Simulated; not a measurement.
**CH₄+ (doublet): inputs that go wrong at distance C1–H4 = 1.802 Å**

3 inputs are run for CH₄+ (doublet) as typed; the log has to tell whether the result can be used and what must change.

Method: the settings change from run to run; program: unnamed code, Gaussian basis.

19 further runs of the same task are left out: 16 that didn't finish, 3 set aside as unsound or not needed. Runs told in other sessions of the task aren't counted.

## 1. The geometry

The geometry derives from a PBE0/def2-TZVP stationary point (not a proven minimum). One bond is set to the value named and the two fragments are kept rigid.

5 atoms, charge 1, spin multiplicity 2.

Atoms are counted from 1 here; the program's logs count them from 0.

Bond lengths: C1–H2 1.120 Å, C1–H3 1.120 Å, C1–H5 1.120 Å. Angles: H2–C1–H3 96.2°, H2–C1–H5 141.6°, H3–C1–H5 96.2°.

## 2. Try 1

in.yaml reads:

```yaml
crystal:
  periodic: [false, false, false]
  atoms:
    - {symbol: C, position_ang: [0.007329, -0.015100, 0.015235]}
    - {symbol: H, position_ang: [0.200302, 0.381796, 0.411066]}
    - {symbol: H, position_ang: [-0.190697, -0.409377, 0.411187]}
    - {symbol: H, position_ang: [-0.301017, 0.620135, -0.625692]}
    - {symbol: H, position_ang: [0.204070, -0.412620, -0.378107]}
basis:
  gaussian: {orbitals: 6-31G}
total_charge: 1
magnetization: {spin_polarized: false, initial_magnetization: 1}
correlation: {method: fic_mrcisd_q_relaxed, electrons: outside_noble_gas, active_space: {window: {electrons: 3, orbitals: 2}}}
accuracy: high
```

Launch:

```sh
dft run in.yaml --threads 1 --pin off --events-out ev --progress --plain --max-ram 2393MiB
```

Output, shortened:

```text
Functional definition: HF
  name "HF"
  cite "Fock, Z. Phys. 61, 126 (1930) doi:10.1007/BF01340294"
  parent pbe
[...]
382 factors; integrals over basis functions are off by at most 3.2e-9 eV
[...]
mean field -1038.99242695 eV, -38.1822674359 hartree, gradient 2.8e-8 eV, S^2 0.750000; 0 other end points of the search recorded, 0 dependent functions left out
reference -1038.99242695 eV, -38.1822674359 hartree; 5, 4 occupied and 12, 13 virtual orbitals, 382 factors
state -1038.99242695 eV, -38.1822674359 hartree
contracted CI cycle   1: correlation 0.00000000 eV, 0.0000000000 hartree, residual 1.31e1 eV
contracted CI cycle   2: correlation -1.70611150 eV, -0.0626984411 hartree, residual 1.58e0 eV
contracted CI cycle   3: correlation -1.74230900 eV, -0.0640286746 hartree, residual 3.33e-1 eV
contracted CI cycle   4: correlation -1.74391500 eV, -0.0640876942 hartree, residual 6.93e-2 eV
contracted CI cycle   5: correlation -1.74399593 eV, -0.0640906683 hartree, residual 1.99e-2 eV
contracted CI cycle   6: correlation -1.74400172 eV, -0.0640908810 hartree, residual 4.35e-3 eV
contracted CI cycle   7: correlation -1.74400201 eV, -0.0640908916 hartree, residual 8.82e-4 eV
contracted CI cycle   8: correlation -1.74400202 eV, -0.0640908920 hartree, residual 1.90e-4 eV
contracted CI cycle   9: correlation -1.74400202 eV, -0.0640908920 hartree, residual 4.02e-5 eV
contracted CI cycle  10: correlation -1.74400202 eV, -0.0640908920 hartree, residual 9.29e-6 eV
contracted CI cycle  11: correlation -1.74400202 eV, -0.0640908920 hartree, residual 2.07e-6 eV
state -1038.99242695 eV, -38.1822674359 hartree; corrected -1040.77323910 eV, -38.2477110754 hartree
WARN: 1 active orbitals are nearly empty or full. The corrections depend on them more than the energy does, and are more stable in an active space without them
Total energy: -1040.77323910 eV, -38.2477110754 hartree
```

Run time: 0.3 s. Hardware: 1 thread of Arm Neoverse V1, shared host.

Diagnosis: The run converged, which proves nothing about the input. The coordinates are scaled by the bohr-ångström factor. The shortest distance is 0.59 Å, against 1.12 Å in the geometry of step 1. Its energy belongs to another geometry. Cure: restore the coordinates in ångström.

## 3. Try 2

in.yaml reads:

```yaml
crystal:
  periodic: [false, false, false]
  atoms:
    - {symbol: C, position_ang: [0.013850, -0.028534, 0.028789]}
    - {symbol: H, position_ang: [0.378500, 0.721458, 0.776769]}
    - {symbol: H, position_ang: [-0.360349, -0.773578, 0.776998]}
    - {symbol: H, position_ang: [-0.568815, 1.171834, -1.182335]}
    - {symbol: H, position_ang: [0.385620, -0.779706, -0.714487]}
basis:
  gaussian: {orbitals: 6-31G, point_charges: [{charge: 1.00, position_ang: [4.373, 0.503, -0.403]}]}
total_charge: 1
magnetization: {spin_polarized: false, initial_magnetization: 1}
hamiltonian: {xc: r2scan}
correlation: {method: fic_mrcisd_q, electrons: outside_noble_gas, active_space: {window: {electrons: 3, orbitals: 3}}}
```

The command is unchanged.

Output:

```text
Error: invalid value for `correlation.active_space`: it starts from restricted Hartree–Fock orbitals; set hamiltonian.xc: hf without magnetization.spin_polarized
```

Wall time 0.03 s (1 thread of Arm Neoverse V1, shared host).

Diagnosis: The run was refused. An active space is asked on a functional's orbitals. Fix: start from Hartree-Fock.

## 4. Try 3

in.yaml reads:

```yaml
crystal:
  periodic: [false, false, false]
  atoms:
    - {symbol: C, position_ang: [0.013850, -0.028534, 0.028789]}
    - {symbol: H, position_ang: [0.378500, 0.721458, 0.776769]}
    - {symbol: H, position_ang: [-0.360349, -0.773578, 0.776998]}
    - {symbol: H, position_ang: [-0.568815, 1.171834, -1.182335]}
    - {symbol: H, position_ang: [0.385620, -0.779706, -0.714487]}
basis:
  gaussian: {orbitals: 6-31G}
total_charge: 1
magnetization: {spin_polarized: true, initial_magnetization: 5}
hamiltonian: {xc: {name: B3LYP}, pseudopotentials: {relativity: scalar}}
correlation: {method: ccsdt_q_b, electrons: all, diis_vectors: 4}
scf: {lower_state_search: full}
```

Same command.

Output, shortened:

```text
Functional definition: B3LYP
  name "B3LYP"
  cite "Stephens, Devlin, Chabalowski & Frisch, J. Phys. Chem. 98, 11623 (1994) doi:10.1021/j100096a001"
  cite "Becke, Phys. Rev. A 38, 3098 (1988) doi:10.1103/PhysRevA.38.3098"
  cite "Lee, Yang & Parr, Phys. Rev. B 37, 785 (1988) doi:10.1103/PhysRevB.37.785"
  cite "Vosko, Wilk & Nusair, Can. J. Phys. 58, 1200 (1980) doi:10.1139/p80-159"
[...]
393 factors; integrals over basis functions are off by at most 2.0e-7 eV
[...]
a density is far from that of the atoms, so the factors are made again for it
409 factors; integrals over basis functions are off by at most 1.7e-7 eV
[...]
mean field -1070.57162123 eV, -39.3427814209 hartree, gradient 2.4e-6 eV, S^2 8.751315; 5 other end points of the search recorded, 0 dependent functions left out
reference -1064.36579930 eV, -39.1147216713 hartree; 7, 2 occupied and 10, 15 virtual orbitals, 409 factors
second order -1.18452324 eV of doubles, -0.09911258 eV of singles
cycle   1  -1.57574397 eV  change   -2.9e-1 eV  update   4.8e-2
[...]
cycle  15  -1.77254970 eV  change    3.1e-7 eV  update   4.6e-7
perturbative correction -0.00073399 eV, -0.0000269736 hartree
Total energy: -1066.13908300 eV, -39.1798886451 hartree
Relativity: scalar
```

Wall time 4.1 s (1 thread of Arm Neoverse V1, shared host).

Diagnosis: The run converged, which proves nothing about the input. Far too many unpaired electrons are asked for. Its energy belongs to the state of multiplicity 6, not to the doublet that was meant. Cure: set initial_magnetization to that of the wanted state.

## 5. Summary

```csv
try,level,ended,cause,time
1,"MRCISD+Q(relaxed)(3,2)/6-31G",converged,the coordinates are scaled by the bohr-ångström factor,0.3 s
2,"MRCISD+Q(3,3)/6-31G",refused,an active space is asked on a functional's orbitals,0.03 s
3,CCSDT(Q)/B/6-31G,converged,far too many unpaired electrons are asked for,4.1 s
```

2 converged, 1 refused. The input that converges on a wrong geometry or spin is the dangerous one: no error points at it, so geometry and ⟨S²⟩ have to be checked.
